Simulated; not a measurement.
# BH₃ (singlet): SPW92, PBE, r2SCAN, PBE0, B3LYP, BHLYP, wB97M-V, B2PLYP over vertical spin and charge gaps and displaced geometries, cc-pVDZ, part 2 of 3

Gaussian basis; cc-pVDZ, all electrons in the functionals, frozen cores in the correlation of double hybrids and RPA.

### Step 18. PBE0, displaced geometry v2

in.yaml reads:

```yaml
crystal:
  periodic: [false, false, false]
  atoms:
    - {symbol: B, position_ang: [0.018816, 0.006921, -0.002669]}
    - {symbol: H, position_ang: [1.047319, 0.029851, 0.008667]}
    - {symbol: H, position_ang: [-0.678731, 1.009084, -0.002093]}
    - {symbol: H, position_ang: [-0.570411, -1.113167, 0.022054]}
basis:
  gaussian: {orbitals: cc-pVDZ}
hamiltonian: {xc: {name: PBE0}}
output: {orbitals: {seedname: orbitals}}
```

Launch:

```bash
dft run in.yaml --threads 1 --pin off --events-out ev --progress --plain --max-ram 2393MiB
```

Log (excerpt; [...] marks lines left out):

```text
Functional definition: PBE0
  name "PBE0"
  cite "Adamo & Barone, J. Chem. Phys. 110, 6158 (1999) doi:10.1063/1.478522"
  cite "Perdew, Burke & Ernzerhof, Phys. Rev. Lett. 77, 3865 (1996) doi:10.1103/PhysRevLett.77.3865"
  parent pbe
[...]
328 factors; their error is unknown
[...]
mean field -722.05364000 eV, -26.5349818445 hartree, gradient 1.2e-5 eV, S^2 0.000000; 0 other end points of the search recorded, 0 dependent functions left out
reference -722.05365870 eV, -26.5349825316 hartree; 4, 4 occupied and 25, 25 virtual orbitals, 328 factors
Total energy: -722.05365870 eV, -26.5349825316 hartree
```

It took 0.21 s on 1 thread of Arm Neoverse V2, shared host.

From charge 0, singlet: +52.9 kJ/mol.

### Step 19. B3LYP, charge 0, singlet

in.yaml reads:

```yaml
crystal:
  periodic: [false, false, false]
  atoms:
    - {symbol: B, position_ang: [0.000000, 0.000000, 0.000000]}
    - {symbol: H, position_ang: [1.193377, 0.014556, -0.000258]}
    - {symbol: H, position_ang: [-0.609294, 1.026213, -0.002837]}
    - {symbol: H, position_ang: [-0.584082, -1.040768, 0.003095]}
basis:
  gaussian: {orbitals: cc-pVDZ}
hamiltonian: {xc: {name: B3LYP}}
```

The command is unchanged.

Log (excerpt; [...] marks lines left out):

```text
Functional definition: B3LYP
  name "B3LYP"
  cite "Stephens, Devlin, Chabalowski & Frisch, J. Phys. Chem. 98, 11623 (1994) doi:10.1021/j100096a001"
  cite "Becke, Phys. Rev. A 38, 3098 (1988) doi:10.1103/PhysRevA.38.3098"
  cite "Lee, Yang & Parr, Phys. Rev. B 37, 785 (1988) doi:10.1103/PhysRevB.37.785"
  cite "Vosko, Wilk & Nusair, Can. J. Phys. 58, 1200 (1980) doi:10.1139/p80-159"
[...]
328 factors; their error is unknown
[...]
mean field -724.07842120 eV, -26.6093911813 hartree, gradient 6.2e-5 eV, S^2 0.000000; 0 other end points of the search recorded, 0 dependent functions left out
reference -724.07859707 eV, -26.6093976442 hartree; 4, 4 occupied and 25, 25 virtual orbitals, 328 factors
Total energy: -724.07859707 eV, -26.6093976442 hartree
```

Wall time 0.21 s (1 thread of Arm Neoverse V2, shared host).

### Step 20. B3LYP, charge 0, triplet

in.yaml: that of step 19 with these lines changed.

```diff
@@ -9,2 +9,3 @@
   gaussian: {orbitals: cc-pVDZ}
+magnetization: {spin_polarized: true, initial_magnetization: 2}
 hamiltonian: {xc: {name: B3LYP}}
```

The command is unchanged.

Log (excerpt; [...] marks lines left out):

```text
Functional definition: B3LYP
  name "B3LYP"
  cite "Stephens, Devlin, Chabalowski & Frisch, J. Phys. Chem. 98, 11623 (1994) doi:10.1021/j100096a001"
  cite "Becke, Phys. Rev. A 38, 3098 (1988) doi:10.1103/PhysRevA.38.3098"
  cite "Lee, Yang & Parr, Phys. Rev. B 37, 785 (1988) doi:10.1103/PhysRevB.37.785"
  cite "Vosko, Wilk & Nusair, Can. J. Phys. 58, 1200 (1980) doi:10.1139/p80-159"
[...]
328 factors; their error is unknown
[...]
mean field -718.84433078 eV, -26.4170419061 hartree, gradient 3.9e-6 eV, S^2 2.003822; 4 other end points of the search recorded, 0 dependent functions left out
reference -718.84451357 eV, -26.4170486234 hartree; 5, 3 occupied and 24, 26 virtual orbitals, 328 factors
Total energy: -718.84451357 eV, -26.4170486234 hartree
```

Run time: 1.3 s. Hardware: 1 thread of Arm Neoverse V2, shared host.

From the report: ⟨S²⟩ of the determinant 2.004 (pure triplet: 2.00).

From charge 0, singlet: +505.0 kJ/mol.

### Step 21. B3LYP, charge 1, doublet

in.yaml: that of step 20 with these lines changed.

```diff
@@ -9,3 +9,4 @@
   gaussian: {orbitals: cc-pVDZ}
-magnetization: {spin_polarized: true, initial_magnetization: 2}
+total_charge: 1
+magnetization: {spin_polarized: true, initial_magnetization: 1}
 hamiltonian: {xc: {name: B3LYP}}
```

Same command.

Log (excerpt; [...] marks lines left out):

```text
Functional definition: B3LYP
  name "B3LYP"
  cite "Stephens, Devlin, Chabalowski & Frisch, J. Phys. Chem. 98, 11623 (1994) doi:10.1021/j100096a001"
  cite "Becke, Phys. Rev. A 38, 3098 (1988) doi:10.1103/PhysRevA.38.3098"
  cite "Lee, Yang & Parr, Phys. Rev. B 37, 785 (1988) doi:10.1103/PhysRevB.37.785"
  cite "Vosko, Wilk & Nusair, Can. J. Phys. 58, 1200 (1980) doi:10.1139/p80-159"
[...]
328 factors; their error is unknown
[...]
mean field -711.00198985 eV, -26.1288411926 hartree, gradient 2.5e-6 eV, S^2 0.755178; 4 other end points of the search recorded, 0 dependent functions left out
reference -711.00215380 eV, -26.1288472175 hartree; 4, 3 occupied and 25, 26 virtual orbitals, 328 factors
Total energy: -711.00215380 eV, -26.1288472175 hartree
```

Wall time 1.4 s (1 thread of Arm Neoverse V2, shared host).

From the report: ⟨S²⟩ of the determinant 0.755 (pure doublet: 0.75).

From charge 0, singlet: +1261.7 kJ/mol.

### Step 22. B3LYP, displaced geometry v1

in.yaml reads:

```yaml
crystal:
  periodic: [false, false, false]
  atoms:
    - {symbol: B, position_ang: [0.000681, -0.000538, 0.006476]}
    - {symbol: H, position_ang: [1.193225, -0.002124, -0.004935]}
    - {symbol: H, position_ang: [-0.561482, 1.068843, -0.050128]}
    - {symbol: H, position_ang: [-0.639047, -1.060952, -0.014393]}
basis:
  gaussian: {orbitals: cc-pVDZ}
hamiltonian: {xc: {name: B3LYP}}
```

Same command.

Log (excerpt; [...] marks lines left out):

```text
Functional definition: B3LYP
  name "B3LYP"
  cite "Stephens, Devlin, Chabalowski & Frisch, J. Phys. Chem. 98, 11623 (1994) doi:10.1021/j100096a001"
  cite "Becke, Phys. Rev. A 38, 3098 (1988) doi:10.1103/PhysRevA.38.3098"
  cite "Lee, Yang & Parr, Phys. Rev. B 37, 785 (1988) doi:10.1103/PhysRevB.37.785"
  cite "Vosko, Wilk & Nusair, Can. J. Phys. 58, 1200 (1980) doi:10.1139/p80-159"
[...]
328 factors; their error is unknown
[...]
mean field -724.05921575 eV, -26.6086853937 hartree, gradient 1.1e-5 eV, S^2 0.000000; 0 other end points of the search recorded, 0 dependent functions left out
reference -724.05939240 eV, -26.6086918855 hartree; 4, 4 occupied and 25, 25 virtual orbitals, 328 factors
Total energy: -724.05939240 eV, -26.6086918855 hartree
```

Wall time 0.21 s (1 thread of Arm Neoverse V2, shared host).

From charge 0, singlet: +1.9 kJ/mol.

### Step 23. B3LYP, displaced geometry v2

in.yaml reads:

```yaml
crystal:
  periodic: [false, false, false]
  atoms:
    - {symbol: B, position_ang: [0.018816, 0.006921, -0.002669]}
    - {symbol: H, position_ang: [1.047319, 0.029851, 0.008667]}
    - {symbol: H, position_ang: [-0.678731, 1.009084, -0.002093]}
    - {symbol: H, position_ang: [-0.570411, -1.113167, 0.022054]}
basis:
  gaussian: {orbitals: cc-pVDZ}
hamiltonian: {xc: {name: B3LYP}}
```

Launched as before.

Log (excerpt; [...] marks lines left out):

```text
Functional definition: B3LYP
  name "B3LYP"
  cite "Stephens, Devlin, Chabalowski & Frisch, J. Phys. Chem. 98, 11623 (1994) doi:10.1021/j100096a001"
  cite "Becke, Phys. Rev. A 38, 3098 (1988) doi:10.1103/PhysRevA.38.3098"
  cite "Lee, Yang & Parr, Phys. Rev. B 37, 785 (1988) doi:10.1103/PhysRevB.37.785"
  cite "Vosko, Wilk & Nusair, Can. J. Phys. 58, 1200 (1980) doi:10.1139/p80-159"
[...]
328 factors; their error is unknown
[...]
mean field -723.54264072 eV, -26.5897016116 hartree, gradient 2.0e-5 eV, S^2 0.000000; 0 other end points of the search recorded, 0 dependent functions left out
reference -723.54281446 eV, -26.5897079964 hartree; 4, 4 occupied and 25, 25 virtual orbitals, 328 factors
Total energy: -723.54281446 eV, -26.5897079964 hartree
```

It took 0.21 s on 1 thread of Arm Neoverse V2, shared host.

From charge 0, singlet: +51.7 kJ/mol.

### Step 24. BHLYP, charge 0, singlet

in.yaml reads:

```yaml
crystal:
  periodic: [false, false, false]
  atoms:
    - {symbol: B, position_ang: [0.000000, 0.000000, 0.000000]}
    - {symbol: H, position_ang: [1.193377, 0.014556, -0.000258]}
    - {symbol: H, position_ang: [-0.609294, 1.026213, -0.002837]}
    - {symbol: H, position_ang: [-0.584082, -1.040768, 0.003095]}
basis:
  gaussian: {orbitals: cc-pVDZ}
hamiltonian: {xc: {name: BHLYP}}
```

Same command.

Log (excerpt; [...] marks lines left out):

```text
Functional definition: BHLYP
  name "BHLYP"
  cite "Becke, J. Chem. Phys. 98, 1372 (1993) doi:10.1063/1.464304"
  cite "Becke, Phys. Rev. A 38, 3098 (1988) doi:10.1103/PhysRevA.38.3098"
  cite "Lee, Yang & Parr, Phys. Rev. B 37, 785 (1988) doi:10.1103/PhysRevB.37.785"
[...]
259 factors; integrals over basis functions are off by at most 1.2e-3 eV
[...]
mean field -723.50280862 eV, -26.5882378089 hartree, gradient 1.8e-5 eV, S^2 0.000000; 0 other end points of the search recorded, 0 dependent functions left out
reference -723.50292890 eV, -26.5882422293 hartree; 4, 4 occupied and 25, 25 virtual orbitals, 259 factors
Total energy: -723.50292890 eV, -26.5882422293 hartree
```

It took 0.21 s on 1 thread of Arm Neoverse V2, shared host.

### Step 25. BHLYP, charge 0, triplet

in.yaml: that of step 24 with these lines changed.

```diff
@@ -9,2 +9,3 @@
   gaussian: {orbitals: cc-pVDZ}
+magnetization: {spin_polarized: true, initial_magnetization: 2}
 hamiltonian: {xc: {name: BHLYP}}
```

Launched as before.

Log (excerpt; [...] marks lines left out):

```text
Functional definition: BHLYP
  name "BHLYP"
  cite "Becke, J. Chem. Phys. 98, 1372 (1993) doi:10.1063/1.464304"
  cite "Becke, Phys. Rev. A 38, 3098 (1988) doi:10.1103/PhysRevA.38.3098"
  cite "Lee, Yang & Parr, Phys. Rev. B 37, 785 (1988) doi:10.1103/PhysRevB.37.785"
[...]
259 factors; integrals over basis functions are off by at most 1.2e-3 eV
[...]
mean field -718.03637883 eV, -26.3873502194 hartree, gradient 2.1e-6 eV, S^2 2.010161; 3 other end points of the search recorded, 0 dependent functions left out
reference -718.03650335 eV, -26.3873547955 hartree; 5, 3 occupied and 24, 26 virtual orbitals, 259 factors
Total energy: -718.03650335 eV, -26.3873547955 hartree
```

Wall time 0.87 s (1 thread of Arm Neoverse V2, shared host).

From the report: ⟨S²⟩ of the determinant 2.010 (pure triplet: 2.00).

From charge 0, singlet: +527.4 kJ/mol.

### Step 26. wB97M-V, charge 0, singlet

in.yaml: that of step 25 with these lines changed.

```diff
@@ -9,3 +9,3 @@
   gaussian: {orbitals: cc-pVDZ}
-magnetization: {spin_polarized: true, initial_magnetization: 2}
-hamiltonian: {xc: {name: BHLYP}}
+hamiltonian: {xc: {name: wB97M-V}}
+output: {orbitals: {seedname: orbitals}}
```

Launched as before.

Log (excerpt; [...] marks lines left out):

```text
Functional definition: wB97M-V
  name "wB97M-V"
  cite "Mardirossian & Head-Gordon, J. Chem. Phys. 144, 214110 (2016) doi:10.1063/1.4952647"
  cite "Becke, J. Chem. Phys. 107, 8554 (1997) doi:10.1063/1.475007"
  cite "Vydrov & Van Voorhis, J. Chem. Phys. 133, 244103 (2010) doi:10.1063/1.3521275"
  # Of w^i u^j: cxij and so on, Table III.
[...]
  gx(w, u) = 1 - cx + cx01*u + cx10*w
[...]
      + integral(e_c_pw_mod_opposite_spin*gos(b97_w_opposite, b97_u_opposite)) + vv10(b, c)
328 factors; their error is unknown
106 factors; integrals over basis functions are off by at most 2.4e-6 eV
[...]
mean field -722.95828058 eV, -26.5682267725 hartree, gradient 1.5e-5 eV, S^2 0.000000; 0 other end points of the search recorded, 0 dependent functions left out
reference -722.95831021 eV, -26.5682278614 hartree; 4, 4 occupied and 25, 25 virtual orbitals, 328 factors
Total energy: -722.95831021 eV, -26.5682278614 hartree
```

Wall time 0.78 s (1 thread of Arm Neoverse V2, shared host).

### Step 27. wB97M-V, charge 0, triplet

in.yaml: that of step 26 with these lines changed.

```diff
@@ -9,2 +9,3 @@
   gaussian: {orbitals: cc-pVDZ}
+magnetization: {spin_polarized: true, initial_magnetization: 2}
 hamiltonian: {xc: {name: wB97M-V}}
```

Launched as before.

Log (excerpt; [...] marks lines left out):

```text
Functional definition: wB97M-V
  name "wB97M-V"
  cite "Mardirossian & Head-Gordon, J. Chem. Phys. 144, 214110 (2016) doi:10.1063/1.4952647"
  cite "Becke, J. Chem. Phys. 107, 8554 (1997) doi:10.1063/1.475007"
  cite "Vydrov & Van Voorhis, J. Chem. Phys. 133, 244103 (2010) doi:10.1063/1.3521275"
  # Of w^i u^j: cxij and so on, Table III.
[...]
  gx(w, u) = 1 - cx + cx01*u + cx10*w
[...]
      + integral(e_c_pw_mod_opposite_spin*gos(b97_w_opposite, b97_u_opposite)) + vv10(b, c)
328 factors; their error is unknown
106 factors; integrals over basis functions are off by at most 2.4e-6 eV
[...]
mean field -717.55092796 eV, -26.3695102291 hartree, gradient 2.4e-6 eV, S^2 2.002456; 4 other end points of the search recorded, 0 dependent functions left out
reference -717.55095706 eV, -26.3695112984 hartree; 5, 3 occupied and 24, 26 virtual orbitals, 328 factors
Total energy: -717.55095706 eV, -26.3695112984 hartree
```

Wall time 5.5 s (1 thread of Arm Neoverse V2, shared host).

From the report: ⟨S²⟩ of the determinant 2.002 (pure triplet: 2.00).

From charge 0, singlet: +521.7 kJ/mol.

### Step 28. wB97M-V, charge 1, doublet

in.yaml: that of step 27 with these lines changed.

```diff
@@ -9,4 +9,5 @@
   gaussian: {orbitals: cc-pVDZ}
-magnetization: {spin_polarized: true, initial_magnetization: 2}
+total_charge: 1
+magnetization: {spin_polarized: true, initial_magnetization: 1}
 hamiltonian: {xc: {name: wB97M-V}}
-output: {orbitals: {seedname: orbitals}}
+output: {forces: true, orbitals: {seedname: orbitals}}
```

The command is unchanged.

Log:

```text
Functional definition: wB97M-V
  name "wB97M-V"
  cite "Mardirossian & Head-Gordon, J. Chem. Phys. 144, 214110 (2016) doi:10.1063/1.4952647"
  cite "Becke, J. Chem. Phys. 107, 8554 (1997) doi:10.1063/1.475007"
  cite "Vydrov & Van Voorhis, J. Chem. Phys. 133, 244103 (2010) doi:10.1063/1.3521275"
  # Of w^i u^j: cxij and so on, Table III.
  parameter omega = 0.3/bohr
  parameter cx = 0.15
  parameter cx01 = 1.007
  parameter cx10 = 0.259
  parameter css00 = 0.443
  parameter css04 = -1.437
  parameter css10 = -4.535
  parameter css20 = -3.390
  parameter css43 = 4.278
  parameter cos00 = 1.000
  parameter cos10 = 1.358
  parameter cos20 = 2.924
  parameter cos21 = -8.812
  parameter cos60 = -1.390
  parameter cos61 = 9.142
  parameter b = 6.0
  parameter c = 0.01
  gx(w, u) = 1 - cx + cx01*u + cx10*w
  gss(w, u) = css00 + css04*u^4 + css10*w + css20*w^2 + css43*w^4*u^3
  gos(w, u) = cos00 + cos10*w + (cos20 + cos21*u)*w^2 + (cos60 + cos61*u)*w^6
  exchange = spin_sum(e_x_unif_sr(omega)*gx(b97_w, b97_u_x)) + cx*exact_x_sr(omega) + exact_x_lr(omega)
  correlation = spin_sum(e_c_pw_mod_same_spin*gss(b97_w, b97_u_same))
      + integral(e_c_pw_mod_opposite_spin*gos(b97_w_opposite, b97_u_opposite)) + vv10(b, c)
259 factors; integrals over basis functions are off by at most 1.2e-3 eV
106 factors; integrals over basis functions are off by at most 2.4e-6 eV
mean field evaluation 1: about -709.4640 eV, gradient 6.6e0 eV
mean field evaluation 2: about -709.7857 eV, gradient 1.1e0 eV
mean field evaluation 4: about -709.7965 eV, gradient 7.3e-2 eV
mean field evaluation 8: about -709.7985 eV, gradient 2.5e-3 eV
mean field evaluation 16: about -709.8073 eV, gradient 4.1e-1 eV
mean field evaluation 32: about -709.4640 eV, gradient 6.6e0 eV
mean field -709.83191835 eV, -26.0858418580 hartree, gradient 1.8e-6 eV, S^2 0.753367; 4 other end points of the search recorded, 0 dependent functions left out
the calculation of the forces begins
reference -709.83194672 eV, -26.0858429007 hartree; 4, 3 occupied and 25, 26 virtual orbitals, 259 factors
WARN: the results are in doubt because the forces break the atoms' symmetry
Total energy: -709.83194672 eV, -26.0858429007 hartree
Atom 0 at     0.000000     0.000000     0.000000 Å, force     2.546988     4.538771    -0.013497 eV/Å
Atom 1 at     1.193377     0.014556    -0.000258 Å, force     0.897212    -1.690784     0.004694 eV/Å
Atom 2 at    -0.609294     1.026213    -0.002837 Å, force    -1.910543    -0.115092     0.000677 eV/Å
Atom 3 at    -0.584082    -1.040768     0.003095 Å, force    -1.533657    -2.732896     0.008127 eV/Å
Dipole moment:    -0.075339    -0.134258     0.000399 e Å
In doubt: the forces break the atoms' symmetry
```

Run time: 4.8 s. Hardware: 1 thread of Arm Neoverse V2, shared host.

From the report: ⟨S²⟩ of the determinant 0.753 (pure doublet: 0.75). Mind the lines of doubt at the end of the log.

From charge 0, singlet: +1266.5 kJ/mol.

### Step 29. wB97M-V, displaced geometry v1

in.yaml reads:

```yaml
crystal:
  periodic: [false, false, false]
  atoms:
    - {symbol: B, position_ang: [0.000681, -0.000538, 0.006476]}
    - {symbol: H, position_ang: [1.193225, -0.002124, -0.004935]}
    - {symbol: H, position_ang: [-0.561482, 1.068843, -0.050128]}
    - {symbol: H, position_ang: [-0.639047, -1.060952, -0.014393]}
basis:
  gaussian: {orbitals: cc-pVDZ}
hamiltonian: {xc: {name: wB97M-V}}
output: {orbitals: {seedname: orbitals}}
```

Launched as before.

Log (excerpt; [...] marks lines left out):

```text
Functional definition: wB97M-V
  name "wB97M-V"
  cite "Mardirossian & Head-Gordon, J. Chem. Phys. 144, 214110 (2016) doi:10.1063/1.4952647"
  cite "Becke, J. Chem. Phys. 107, 8554 (1997) doi:10.1063/1.475007"
  cite "Vydrov & Van Voorhis, J. Chem. Phys. 133, 244103 (2010) doi:10.1063/1.3521275"
  # Of w^i u^j: cxij and so on, Table III.
[...]
  gx(w, u) = 1 - cx + cx01*u + cx10*w
[...]
      + integral(e_c_pw_mod_opposite_spin*gos(b97_w_opposite, b97_u_opposite)) + vv10(b, c)
328 factors; their error is unknown
106 factors; integrals over basis functions are off by at most 2.4e-6 eV
[...]
mean field -722.93416996 eV, -26.5673407237 hartree, gradient 2.3e-5 eV, S^2 0.000000; 0 other end points of the search recorded, 0 dependent functions left out
reference -722.93419966 eV, -26.5673418150 hartree; 4, 4 occupied and 25, 25 virtual orbitals, 328 factors
Total energy: -722.93419966 eV, -26.5673418150 hartree
```

Wall time 0.78 s (1 thread of Arm Neoverse V2, shared host).

From charge 0, singlet: +2.3 kJ/mol.

### Step 30. wB97M-V, displaced geometry v2

in.yaml reads:

```yaml
crystal:
  periodic: [false, false, false]
  atoms:
    - {symbol: B, position_ang: [0.018816, 0.006921, -0.002669]}
    - {symbol: H, position_ang: [1.047319, 0.029851, 0.008667]}
    - {symbol: H, position_ang: [-0.678731, 1.009084, -0.002093]}
    - {symbol: H, position_ang: [-0.570411, -1.113167, 0.022054]}
basis:
  gaussian: {orbitals: cc-pVDZ}
hamiltonian: {xc: {name: wB97M-V}}
output: {orbitals: {seedname: orbitals}}
```

The command is unchanged.

Log (excerpt; [...] marks lines left out):

```text
Functional definition: wB97M-V
  name "wB97M-V"
  cite "Mardirossian & Head-Gordon, J. Chem. Phys. 144, 214110 (2016) doi:10.1063/1.4952647"
  cite "Becke, J. Chem. Phys. 107, 8554 (1997) doi:10.1063/1.475007"
  cite "Vydrov & Van Voorhis, J. Chem. Phys. 133, 244103 (2010) doi:10.1063/1.3521275"
  # Of w^i u^j: cxij and so on, Table III.
[...]
  gx(w, u) = 1 - cx + cx01*u + cx10*w
[...]
      + integral(e_c_pw_mod_opposite_spin*gos(b97_w_opposite, b97_u_opposite)) + vv10(b, c)
328 factors; their error is unknown
106 factors; integrals over basis functions are off by at most 2.3e-6 eV
[...]
mean field -722.42739002 eV, -26.5487169043 hartree, gradient 2.2e-5 eV, S^2 0.000000; 0 other end points of the search recorded, 0 dependent functions left out
reference -722.42741972 eV, -26.5487179959 hartree; 4, 4 occupied and 25, 25 virtual orbitals, 328 factors
Total energy: -722.42741972 eV, -26.5487179959 hartree
```

It took 0.78 s on 1 thread of Arm Neoverse V2, shared host.

From charge 0, singlet: +51.2 kJ/mol.

### Step 31. B2PLYP, charge 0, singlet

in.yaml reads:

```yaml
crystal:
  periodic: [false, false, false]
  atoms:
    - {symbol: B, position_ang: [0.000000, 0.000000, 0.000000]}
    - {symbol: H, position_ang: [1.193377, 0.014556, -0.000258]}
    - {symbol: H, position_ang: [-0.609294, 1.026213, -0.002837]}
    - {symbol: H, position_ang: [-0.584082, -1.040768, 0.003095]}
basis:
  gaussian: {orbitals: cc-pVDZ}
hamiltonian: {xc: {name: B2PLYP}}
correlation: {electrons: outside_noble_gas}
```

Same command.

Log (excerpt; [...] marks lines left out):

```text
Functional definition: B2PLYP
  name "B2PLYP"
  cite "Grimme, J. Chem. Phys. 124, 034108 (2006) doi:10.1063/1.2148954"
  cite "Becke, Phys. Rev. A 38, 3098 (1988) doi:10.1103/PhysRevA.38.3098"
  cite "Lee, Yang & Parr, Phys. Rev. B 37, 785 (1988) doi:10.1103/PhysRevB.37.785"
[...]
259 factors; integrals over basis functions are off by at most 1.2e-3 eV
[...]
mean field -721.95846326 eV, -26.5314841638 hartree, gradient 3.7e-6 eV, S^2 0.000000; 0 other end points of the search recorded, 0 dependent functions left out
1 core orbitals not correlated: weight in the atoms' cores, before any rotation towards them, 1.000 or more for the frozen orbitals, at most 0.000 for the correlated occupied ones
reference -721.95857613 eV, -26.5314883115 hartree; 3, 3 occupied and 25, 25 virtual orbitals, 259 factors
second order -3.04647460 eV of doubles, -0.00000000 eV of singles
Total energy: -722.78112427 eV, -26.5617163982 hartree
```

It took 0.3 s on 1 thread of Arm Neoverse V2, shared host.

### Step 32. B2PLYP, charge 0, triplet

in.yaml: that of step 31 with these lines changed.

```diff
@@ -9,2 +9,3 @@
   gaussian: {orbitals: cc-pVDZ}
+magnetization: {spin_polarized: true, initial_magnetization: 2}
 hamiltonian: {xc: {name: B2PLYP}}
```

Same command.

Log (excerpt; [...] marks lines left out):

```text
Functional definition: B2PLYP
  name "B2PLYP"
  cite "Grimme, J. Chem. Phys. 124, 034108 (2006) doi:10.1063/1.2148954"
  cite "Becke, Phys. Rev. A 38, 3098 (1988) doi:10.1103/PhysRevA.38.3098"
  cite "Lee, Yang & Parr, Phys. Rev. B 37, 785 (1988) doi:10.1103/PhysRevB.37.785"
[...]
259 factors; integrals over basis functions are off by at most 1.2e-3 eV
[...]
mean field -716.58255681 eV, -26.3339232456 hartree, gradient 2.4e-6 eV, S^2 2.011766; 4 other end points of the search recorded, 0 dependent functions left out
1 core orbitals not correlated: weight in the atoms' cores, before any rotation towards them, 1.000 or more for the frozen orbitals, at most 0.000 for the correlated occupied ones
reference -716.58267377 eV, -26.3339275439 hartree; 4, 2 occupied and 24, 26 virtual orbitals, 259 factors
second order -2.98104603 eV of doubles, -0.00000000 eV of singles
Total energy: -717.38755620 eV, -26.3635064276 hartree
```

Wall time 1.6 s (1 thread of Arm Neoverse V2, shared host).

From the report: ⟨S²⟩ of the determinant 2.012 (pure triplet: 2.00).

From charge 0, singlet: +520.4 kJ/mol.

(Part 2 of 3 ends here.)
